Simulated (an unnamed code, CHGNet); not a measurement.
## How well does each level of theory give the formation enthalpy of zinc-blende GaSb?

Reference value: -0.22 eV/atom (measured, 298 K, not corrected to a static lattice; as tabulated in Zhang et al. (2018), doi:10.1038/s41524-018-0065-z).

```json
[
 {"level (code)": "CHGNet 0.3.0", "value (eV/atom)": "-0.207", "difference (eV/atom)": "+0.013"},
 {"level (code)": "LDA (unnamed code)", "value (eV/atom)": "-0.126", "difference (eV/atom)": "+0.094"},
 {"level (code)": "PBE (unnamed code)", "value (eV/atom)": "-0.165", "difference (eV/atom)": "+0.055"},
 {"level (code)": "PBEsol (unnamed code)", "value (eV/atom)": "-0.123", "difference (eV/atom)": "+0.097"},
 {"level (code)": "PBE-D3(BJ) (unnamed code)", "value (eV/atom)": "-0.110", "difference (eV/atom)": "+0.110"},
 {"level (code)": "PBE-D4 (unnamed code)", "value (eV/atom)": "-0.095", "difference (eV/atom)": "+0.125"},
 {"level (code)": "rVV10 (unnamed code)", "value (eV/atom)": "-0.145", "difference (eV/atom)": "+0.075"},
 {"level (code)": "r²SCAN (unnamed code)", "value (eV/atom)": "-0.236", "difference (eV/atom)": "-0.016"},
 {"level (code)": "r²SCAN-D4 (unnamed code)", "value (eV/atom)": "-0.216", "difference (eV/atom)": "+0.004"},
 {"level (code)": "r²SCAN+rVV10 (unnamed code)", "value (eV/atom)": "-0.207", "difference (eV/atom)": "+0.013"},
 {"level (code)": "HSE06 (unnamed code)", "value (eV/atom)": "-0.248", "difference (eV/atom)": "-0.028"},
 {"level (code)": "PBE0 (unnamed code)", "value (eV/atom)": "-0.266", "difference (eV/atom)": "-0.046"}
]
```

Once the reference is moved by up to 0.030 eV/atom (a margin picked here for doubts on the reference and the settings, and for temperature and zero-point motion) and values within 0.010 eV/atom count as equal, the nearest can be r²SCAN-D4 (+0.004 eV/atom), CHGNet 0.3.0 (+0.013 eV/atom), r²SCAN+rVV10 (+0.013 eV/atom), r²SCAN (-0.016 eV/atom), HSE06 (-0.028 eV/atom) or PBE (+0.055 eV/atom). Of all the levels in the table, PBE-D4 (+0.125 eV/atom) misses by most.

The measured value isn't corrected to a static lattice, so vibrations enter the comparison.  Density-functional levels without +SOC have no spin–orbit coupling, which shifts binding energies of heavy elements. CHGNet 0.3.0: the energies of CHGNet 0.3.0 can hold anion corrections fitted to measured formation enthalpies. HSE06 and PBE0: exact exchange on metals is sensitive to the k mesh and can open a false gap. Each level is taken at its own relaxed cell, except that r²SCAN-D4 and r²SCAN+rVV10 share one cell of GaSb. The unnamed code's density-functional and Hartree–Fock values are scalar-relativistic unless marked +SOC, with PAW data made under PBE.

Machine-learned potentials (CHGNet 0.3.0) are trained on DFT data: a solid inside that data is no test of them.

Differences are worked out from the printed values.

The unnamed code is a first-principles code.
